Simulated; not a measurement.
# AlBH (quartet): correlated methods under varied settings at distance B1–Al2 = 3.529 Å

What do other methods and options give for AlBH (quartet) at this geometry, and how long do they take?

Method: the settings change from run to run; program: unnamed code, Gaussian basis.

26 further runs of the same task are left out: 22 that didn't finish, 4 set aside as unsound or not needed.

## (1) The geometry

The geometry derives from a PBE0/def2-TZVP stationary point (not a proven minimum). One bond is set to the value named and the two fragments are kept rigid.

3 atoms, charge 0, spin multiplicity 4.

Atoms are counted from 1 here; the program's logs count them from 0.

Bond lengths: B1–H3 1.185 Å.

## (2) MP2 on ROHF/STO-3G

Contents of in.yaml:

```yaml
crystal:
  periodic: [false, false, false]
  atoms:
    - {symbol: B, position_ang: [0.000000, 0.000000, 0.781300]}
    - {symbol: Al, position_ang: [0.000000, 0.000000, -2.747700]}
    - {symbol: H, position_ang: [0.000000, 0.000000, 1.966400]}
basis:
  gaussian: {orbitals: STO-3G}
magnetization: {spin_polarized: false, initial_magnetization: 3}
correlation: {method: mp2, electrons: valence}
output: {forces: true}
```

Run with:

```
$ dft run in.yaml --threads 1 --pin off --events-out ev --progress --plain --max-ram 2393MiB
```

Log, shortened:

```text
Functional definition: HF
  name "HF"
  cite "Fock, Z. Phys. 61, 126 (1930) doi:10.1007/BF01340294"
  parent pbe
[...]
164 factors; integrals over basis functions are off by at most 3.1e-5 eV
[...]
mean field -7173.20838357 eV, -263.6105459209 hartree, gradient 9.9e-7 eV, S^2 3.750000; 15 other end points of the search recorded, 0 dependent functions left out
[...]
6 core orbitals not correlated: weight in the atoms' cores, before any rotation towards them, 1.000 or more for the frozen orbitals, at most 0.000 for the correlated occupied ones
reference -7173.20838357 eV, -263.6105459209 hartree; 5, 2 occupied and 4, 7 virtual orbitals, 164 factors
second order -0.73763975 eV of doubles, -0.00226790 eV of singles
[...]
Total energy: -7173.94829122 eV, -263.6377370254 hartree
Atom 0 at     0.000000     0.000000     0.781300 Å, force    -0.000000    -0.000000     0.394125 eV/Å
Atom 1 at     0.000000     0.000000    -2.747700 Å, force    -0.000000     0.000000     0.150705 eV/Å
Atom 2 at     0.000000     0.000000     1.966400 Å, force     0.000000    -0.000000    -0.544830 eV/Å
Dipole moment:    -0.000000     0.000000    -0.135868 e Å
```

Run time: 0.42 s. Hardware: 1 thread of Arm Neoverse V1, shared host.

## (3) BCCD(T) on ROHF/6-31G*

in.yaml: that of step 2 with these lines changed.

```diff
@@ -7,5 +7,5 @@
 basis:
-  gaussian: {orbitals: STO-3G}
+  gaussian: {orbitals: "6-31G*"}
 magnetization: {spin_polarized: false, initial_magnetization: 3}
-correlation: {method: mp2, electrons: valence}
-output: {forces: true}
+hamiltonian: {pseudopotentials: {relativity: scalar}}
+correlation: {method: bccd_t, electrons: all}
```

Same command.

Log, shortened:

```text
Functional definition: HF
  name "HF"
  cite "Fock, Z. Phys. 61, 126 (1930) doi:10.1007/BF01340294"
  parent pbe
[...]
336 factors; integrals over basis functions are off by at most 6.5e-4 eV
[...]
mean field -7275.40333467 eV, -267.3661411037 hartree, gradient 2.9e-6 eV, S^2 3.750000; 21 other end points of the search recorded, 0 dependent functions left out
[...]
determinant -7275.40333467 eV, -267.3661411037 hartree, with singles and doubles -7278.36208951 eV, -267.4748733384 hartree
determinant -7275.30022272 eV, -267.3623518093 hartree, with singles and doubles -7278.24021072 eV, -267.4703943756 hartree
determinant -7274.94266539 eV, -267.3492118200 hartree, with singles and doubles -7277.90129746 eV, -267.4579395430 hartree
determinant -7274.15089067 eV, -267.3201146355 hartree, with singles and doubles -7278.01466034 eV, -267.4621055520 hartree
[...]
determinant -7272.76461266 eV, -267.2691698582 hartree, with singles and doubles -7276.95677257 eV, -267.4232288933 hartree
determinant -7275.40333467 eV, -267.3661411037 hartree, with singles and doubles -7278.36459443 eV, -267.4749653926 hartree
determinant -7275.30022272 eV, -267.3623518093 hartree, with singles and doubles -7278.24019597 eV, -267.4703938335 hartree
determinant -7274.94266539 eV, -267.3492118200 hartree, with singles and doubles -7277.90149154 eV, -267.4579466754 hartree
determinant -7274.15089067 eV, -267.3201146355 hartree, with singles and doubles -7278.06876920 eV, -267.4640940158 hartree
reference -7275.40333467 eV, -267.3661411037 hartree; 11, 8 occupied and 25, 28 virtual orbitals, 336 factors
second order -2.15661744 eV of doubles, -0.05790696 eV of singles
cycle   1  -2.96243457 eV  change   -1.2e-3 eV  update   6.7e-3
[...]
cycle  11  -2.95758132 eV  change    3.3e-6 eV  update   1.7e-5
perturbative correction -0.06099518 eV, -0.0022415316 hartree
Total energy: -7278.42191118 eV, -267.4770717443 hartree
Relativity: scalar
```

Wall time 12 s (1 thread of Arm Neoverse V1, shared host).

From the report: correlation -3.0186 eV; largest double amplitude 0.09.

## (4) BCCD on ROHF/6-31G*

in.yaml: that of step 3 with these lines changed.

```diff
@@ -9,3 +9,3 @@
 magnetization: {spin_polarized: false, initial_magnetization: 3}
-hamiltonian: {pseudopotentials: {relativity: scalar}}
-correlation: {method: bccd_t, electrons: all}
+correlation: {method: bccd, electrons: all}
+output: {forces: true}
```

Same command.

Log, shortened:

```text
Functional definition: HF
  name "HF"
  cite "Fock, Z. Phys. 61, 126 (1930) doi:10.1007/BF01340294"
  parent pbe
[...]
336 factors; integrals over basis functions are off by at most 6.5e-4 eV
[...]
mean field -7264.43759410 eV, -266.9631575706 hartree, gradient 2.9e-6 eV, S^2 3.750000; 20 other end points of the search recorded, 0 dependent functions left out
[...]
determinant -7264.43759410 eV, -266.9631575706 hartree, with singles and doubles -7267.39944914 eV, -267.0720037356 hartree
determinant -7264.33450170 eV, -266.9593689948 hartree, with singles and doubles -7267.27759150 eV, -267.0675255500 hartree
determinant -7263.97611502 eV, -266.9461985272 hartree, with singles and doubles -7266.93783251 eV, -267.0550396373 hartree
determinant -7263.18371745 eV, -266.9170784536 hartree, with singles and doubles -7267.05189330 eV, -267.0592312941 hartree
[...]
determinant -7263.97611502 eV, -266.9461985272 hartree, with singles and doubles -7266.93802989 eV, -267.0550468910 hartree
determinant -7263.18371745 eV, -266.9170784536 hartree, with singles and doubles -7267.10599041 eV, -267.0612193262 hartree
reference -7264.43759410 eV, -266.9631575706 hartree; 11, 8 occupied and 25, 28 virtual orbitals, 336 factors
second order -2.15917226 eV of doubles, -0.05796010 eV of singles
cycle   1  -2.96554433 eV  change   -1.2e-3 eV  update   6.8e-3
[...]
cycle  20  -2.96066361 eV  change    4.2e-8 eV  update   1.1e-7
[...]
Total energy: -7267.39825771 eV, -267.0719599515 hartree
Atom 0 at     0.000000     0.000000     0.781300 Å, force     0.000000     0.000000    -0.519039 eV/Å
Atom 1 at     0.000000     0.000000    -2.747700 Å, force     0.000000    -0.000000     0.290405 eV/Å
Atom 2 at     0.000000     0.000000     1.966400 Å, force    -0.000000    -0.000000     0.228634 eV/Å
Dipole moment:     0.000000    -0.000000     0.031914 e Å
```

Wall time 15 s (1 thread of Arm Neoverse V1, shared host).

From the report: correlation -2.9607 eV; largest double amplitude 0.09.

## (5) MRCISD+Q(relaxed)(3,9)/6-31G

Contents of in.yaml:

```yaml
crystal:
  periodic: [false, false, false]
  atoms:
    - {symbol: B, position_ang: [0.000000, 0.000000, 0.781300]}
    - {symbol: Al, position_ang: [0.000000, 0.000000, -2.747700]}
    - {symbol: H, position_ang: [0.000000, 0.000000, 1.966400]}
basis:
  gaussian: {orbitals: 6-31G}
magnetization: {spin_polarized: false, initial_magnetization: 3}
hamiltonian: {pseudopotentials: {relativity: scalar}}
correlation: {method: fic_mrcisd_q_relaxed, electrons: outside_noble_gas, active_space: {window: {electrons: 3, orbitals: 9}, states: [{multiplicity: 4, weights: [1, 0.5, 0.5, 1]}], root: 3}}
scf: {lower_state_search: light}
```

The command is unchanged.

Log, shortened:

```text
Functional definition: HF
  name "HF"
  cite "Fock, Z. Phys. 61, 126 (1930) doi:10.1007/BF01340294"
  parent pbe
[...]
491 factors; integrals over basis functions are off by at most 1.0e-7 eV
[...]
mean field -7275.24764107 eV, -267.3604194693 hartree, gradient 3.6e-6 eV, S^2 3.750000; 17 other end points of the search recorded, 0 dependent functions left out
reference -7275.24764107 eV, -267.3604194693 hartree; 11, 8 occupied and 13, 16 virtual orbitals, 491 factors
state -7275.43515828 eV, -267.3673105996 hartree
state -7275.22283621 eV, -267.3595079077 hartree
state -7275.22283621 eV, -267.3595079077 hartree
state -7275.19538612 eV, -267.3584991354 hartree
contracted CI cycle   1: correlation 0.00000000 eV, 0.0000000000 hartree, residual 7.21e0 eV
contracted CI cycle   2: correlation -1.53185197 eV, -0.0562945214 hartree, residual 1.61e0 eV
[...]
contracted CI cycle   2: correlation -1.50916119 eV, -0.0554606506 hartree, residual 1.60e0 eV
contracted CI cycle   3: correlation -1.60516459 eV, -0.0589887108 hartree, residual 4.81e-1 eV
contracted CI cycle   4: correlation -1.61333013 eV, -0.0592887886 hartree, residual 1.67e-1 eV
contracted CI cycle   5: correlation -1.61432789 eV, -0.0593254556 hartree, residual 4.88e-2 eV
contracted CI cycle   6: correlation -1.61442315 eV, -0.0593289563 hartree, residual 1.74e-2 eV
contracted CI cycle   7: correlation -1.61444049 eV, -0.0593295936 hartree, residual 9.28e-3 eV
contracted CI cycle   8: correlation -1.61444482 eV, -0.0593297529 hartree, residual 4.55e-3 eV
contracted CI cycle   9: correlation -1.61444560 eV, -0.0593297817 hartree, residual 1.44e-3 eV
contracted CI cycle  10: correlation -1.61444568 eV, -0.0593297844 hartree, residual 4.30e-4 eV
state -7275.19538612 eV, -267.3584991354 hartree; corrected -7276.92646813 eV, -267.4221152258 hartree
Total energy: -7276.92646813 eV, -267.4221152258 hartree
Relativity: scalar
```

Wall time 10 s (1 thread of Arm Neoverse V1, shared host); peak memory 0.3 GiB.

From the report: 27 determinants; active occupations (of the averaged states) 1.00, 0.57, 0.57, 0.43, 0.43, 0.00, 0.00, 0.00, 0.00.

## (6) CCSD(T)/6-31G

Contents of in.yaml:

```yaml
crystal:
  periodic: [false, false, false]
  atoms:
    - {symbol: B, position_ang: [0.000000, 0.000000, 0.781300]}
    - {symbol: Al, position_ang: [0.000000, 0.000000, -2.747700]}
    - {symbol: H, position_ang: [0.000000, 0.000000, 1.966400]}
basis:
  gaussian: {orbitals: 6-31G}
magnetization: {spin_polarized: false, initial_magnetization: 3}
hamiltonian: {xc: {name: PBE0}}
correlation: {method: ccsd_t, electrons: all}
accuracy: high
scf: {lower_state_search: off}
output: {forces: true}
```

Launched as before.

Log, shortened:

```text
Functional definition: PBE0
  name "PBE0"
  cite "Adamo & Barone, J. Chem. Phys. 110, 6158 (1999) doi:10.1063/1.478522"
  cite "Perdew, Burke & Ernzerhof, Phys. Rev. Lett. 77, 3865 (1996) doi:10.1103/PhysRevLett.77.3865"
  parent pbe
[...]
502 factors; integrals over basis functions are off by at most 2.9e-9 eV
[...]
mean field -7277.42997382 eV, -267.4406187186 hartree, gradient 1.7e-8 eV, S^2 3.750000; 0 other end points of the search recorded, 0 dependent functions left out
reference -7263.83438979 eV, -266.9409902210 hartree; 11, 8 occupied and 13, 16 virtual orbitals, 502 factors
second order -1.47102015 eV of doubles, -0.22888334 eV of singles
cycle   1  -2.06446691 eV  change   -3.6e-1 eV  update   7.4e-2
[...]
cycle  42  -2.33612869 eV  change    1.5e-9 eV  update   1.5e-9
perturbative correction -0.04595790 eV, -0.0016889215 hartree
[...]
Total energy: -7266.21647638 eV, -267.0285302884 hartree
Atom 0 at     0.000000     0.000000     0.781300 Å, force    -0.000000     0.000000    -0.942567 eV/Å
Atom 1 at     0.000000     0.000000    -2.747700 Å, force     0.000000    -0.000000     0.472020 eV/Å
Atom 2 at     0.000000     0.000000     1.966400 Å, force    -0.000000    -0.000000     0.470547 eV/Å
Dipole moment:    -0.000000    -0.000000    -0.102090 e Å
Checks for a lower state left out: starts, cluster_reference, orbital_swaps, neighbouring_geometries, increment
```

It took 9 s on 1 thread of Arm Neoverse V1, shared host.

From the report: correlation -2.3821 eV; T1 0.024; largest double amplitude 0.18. The orbitals are Kohn-Sham ones, so correlation energy and T1 don't compare with those on Hartree-Fock orbitals.

## (7) BCCD on ROHF/def2-SVP

Contents of in.yaml:

```yaml
crystal:
  periodic: [false, false, false]
  atoms:
    - {symbol: B, position_ang: [0.000000, 0.000000, 0.781300]}
    - {symbol: Al, position_ang: [0.000000, 0.000000, -2.747700]}
    - {symbol: H, position_ang: [0.000000, 0.000000, 1.966400]}
basis:
  gaussian: {orbitals: def2-SVP}
magnetization: {spin_polarized: false, initial_magnetization: 3}
correlation: {method: bccd, electrons: outside_noble_gas}
scf: {omitted_lower_state_checks: [cluster_reference]}
```

Launched as before.

Log, shortened:

```text
Functional definition: HF
  name "HF"
  cite "Fock, Z. Phys. 61, 126 (1930) doi:10.1007/BF01340294"
  parent pbe
[...]
355 factors; integrals over basis functions are off by at most 1.1e-3 eV
[...]
mean field -7262.09270715 eV, -266.8769845644 hartree, gradient 9.6e-6 eV, S^2 3.750000; 15 other end points of the search recorded, 0 dependent functions left out
6 core orbitals not correlated: weight in the atoms' cores, before any rotation towards them, 1.000 or more for the frozen orbitals, at most 0.000 for the correlated occupied ones
reference -7262.09270715 eV, -266.8769845644 hartree; 5, 2 occupied and 26, 29 virtual orbitals, 355 factors
second order -1.95708130 eV of doubles, -0.06194269 eV of singles
cycle   1  -2.53974949 eV  change   -5.2e-1 eV  update   7.1e-2
[...]
cycle  17  -2.80309216 eV  change    1.5e-6 eV  update   8.1e-6
Total energy: -7264.89579931 eV, -266.9799963013 hartree
Checks for a lower state left out: cluster_reference
```

Wall time 1.2 s (1 thread of Arm Neoverse V1, shared host).

From the report: correlation -2.8031 eV; largest double amplitude 0.10.

## (8) CASSCF(5,6)/def2-SVP

in.yaml: that of step 7 with these lines changed.

```diff
@@ -9,3 +9,2 @@
 magnetization: {spin_polarized: false, initial_magnetization: 3}
-correlation: {method: bccd, electrons: outside_noble_gas}
-scf: {omitted_lower_state_checks: [cluster_reference]}
+correlation: {active_space: {window: {electrons: 5, orbitals: 6}}}
```

Same command.

Log, shortened:

```text
Functional definition: HF
  name "HF"
  cite "Fock, Z. Phys. 61, 126 (1930) doi:10.1007/BF01340294"
  parent pbe
[...]
355 factors; integrals over basis functions are off by at most 1.1e-3 eV
[...]
mean field -7262.09270715 eV, -266.8769845644 hartree, gradient 9.6e-6 eV, S^2 3.750000; 15 other end points of the search recorded, 0 dependent functions left out
reference -7262.09270715 eV, -266.8769845644 hartree; 11, 8 occupied and 26, 29 virtual orbitals, 355 factors
state -7262.73199357 eV, -266.9004779072 hartree
Total energy: -7262.73199357 eV, -266.9004779072 hartree
```

Wall time 2 s (1 thread of Arm Neoverse V1, shared host).

From the report: 90 determinants; active occupations 1.91, 1.00, 1.00, 1.00, 0.04, 0.04.

## (9) HF/STO-3G

in.yaml: that of step 8 with these lines changed.

```diff
@@ -7,4 +7,6 @@
 basis:
-  gaussian: {orbitals: def2-SVP}
+  gaussian: {orbitals: STO-3G}
 magnetization: {spin_polarized: false, initial_magnetization: 3}
-correlation: {active_space: {window: {electrons: 5, orbitals: 6}}}
+hamiltonian: {xc: hf, pseudopotentials: {relativity: none}}
+accuracy: high
+output: {forces: true, orbitals: {seedname: orbitals}}
```

The command is unchanged.

Log, shortened:

```text
Functional definition: HF
  name "HF"
  cite "Fock, Z. Phys. 61, 126 (1930) doi:10.1007/BF01340294"
  parent pbe
[...]
223 factors; integrals over basis functions are off by at most 5.6e-9 eV
[...]
mean field -7173.20841256 eV, -263.6105469862 hartree, gradient 6.2e-9 eV, S^2 3.750000; 6 other end points of the search recorded, 0 dependent functions left out
[...]
reference -7173.20841256 eV, -263.6105469862 hartree; 11, 8 occupied and 4, 7 virtual orbitals, 223 factors
Total energy: -7173.20841256 eV, -263.6105469862 hartree
Atom 0 at     0.000000     0.000000     0.781300 Å, force     0.000000    -0.000000     0.855168 eV/Å
Atom 1 at     0.000000     0.000000    -2.747700 Å, force    -0.000000     0.000000     0.124709 eV/Å
Atom 2 at     0.000000     0.000000     1.966400 Å, force     0.000000     0.000000    -0.979877 eV/Å
Dipole moment:    -0.000000     0.000000    -0.135882 e Å
```

Run time: 0.21 s. Hardware: 1 thread of Arm Neoverse V1, shared host.

## (10) CCSDT(Q)/B on UHF/cc-pVDZ

Contents of in.yaml:

```yaml
crystal:
  periodic: [false, false, false]
  atoms:
    - {symbol: B, position_ang: [0.000000, 0.000000, 0.781300]}
    - {symbol: Al, position_ang: [0.000000, 0.000000, -2.747700]}
    - {symbol: H, position_ang: [0.000000, 0.000000, 1.966400]}
basis:
  gaussian: {orbitals: cc-pVDZ}
magnetization: {spin_polarized: true, initial_magnetization: 3}
correlation: {method: ccsdt_q_b, electrons: valence}
scf: {lower_state_search: off}
output: {forces: true}
```

Same command.

Log, shortened:

```text
Functional definition: HF
  name "HF"
  cite "Fock, Z. Phys. 61, 126 (1930) doi:10.1007/BF01340294"
  parent pbe
[...]
657 factors; integrals over basis functions are off by at most 2.1e-7 eV
[...]
mean field -7265.09776312 eV, -266.9874183345 hartree, gradient 6.0e-6 eV, S^2 3.770890; 0 other end points of the search recorded, 0 dependent functions left out
6 core orbitals not correlated: weight in the atoms' cores, before any rotation towards them, 1.000 or more for the frozen orbitals, at most 0.000 for the correlated occupied ones
reference -7265.09776312 eV, -266.9874183345 hartree; 5, 2 occupied and 26, 29 virtual orbitals, 657 factors
second order -1.98282480 eV of doubles, -0.00000000 eV of singles
cycle   1  -2.52756425 eV  change   -5.4e-1 eV  update   7.8e-2
[...]
cycle  41  -2.98709065 eV  change    1.8e-7 eV  update   8.7e-8
perturbative correction -0.02568815 eV, -0.0009440221 hartree
WARN: these amplitudes may be one of several solutions (largest doubles amplitude 0.53, level shift 0.00 eV)
[...]
Total energy: -7268.11054192 eV, -267.0981359134 hartree
Atom 0 at     0.000000     0.000000     0.781300 Å, force    -0.000000    -0.000000    -1.248749 eV/Å
Atom 1 at     0.000000     0.000000    -2.747700 Å, force     0.000000     0.000000     0.612564 eV/Å
Atom 2 at     0.000000     0.000000     1.966400 Å, force     0.000000     0.000000     0.636185 eV/Å
Dipole moment:    -0.000000    -0.000000    -0.162308 e Å
Checks for a lower state left out: starts, cluster_reference, orbital_swaps, neighbouring_geometries, increment
```

Wall time 81 s (1 thread of Arm Neoverse V1, shared host); peak memory 0.45 GiB.

From the report: ⟨S²⟩ of the determinant 3.771 (pure quartet: 3.75); correlation -3.0128 eV; T1 0.076; largest double amplitude 0.53. The report flags that the cluster equations may have other roots.

## (11) All runs side by side

 † marks a result that the program doubts.

| level | correlated | functions | energy (eV) | time |
| --- | --- | --- | --- | --- |
| MP2 on ROHF/STO-3G | valence | 15 | -7173.9483 | 0.42 s |
| BCCD(T) on ROHF/6-31G* (relativity set) | all | 36 | -7278.4219 | 12 s |
| BCCD on ROHF/6-31G* | all | 36 | -7267.3983 | 15 s |
| MRCISD+Q(relaxed)(3,9)/6-31G (excited root 3 of an average, relativity set) | outside noble gas | 24 | -7276.9265 | 10 s |
| CCSD(T)/6-31G (on PBE0 orbitals) | all | 24 | -7266.2165 | 9 s |
| BCCD on ROHF/def2-SVP | outside noble gas | 37 | -7264.8958 | 1.2 s |
| CASSCF(5,6)/def2-SVP |  | 37 | -7262.7320 | 2 s |
| HF/STO-3G |  | 15 | -7173.2084 | 0.21 s |
| CCSDT(Q)/B on UHF/cc-pVDZ † | valence | 37 | -7268.1105 | 81 s |

## (12) Results

| quantity | value |
| --- | --- |
| runs | 9 |
| quickest | HF/STO-3G, 0.21 s |
| slowest | CCSDT(Q)/B on UHF/cc-pVDZ †, 81 s |

Total energies in different bases, with other cores or another treatment of relativity can't be set against each other. CCSDT(Q)/B on UHF/cc-pVDZ † took 384 times as long as HF/STO-3G; the jobs differ in more than the method.
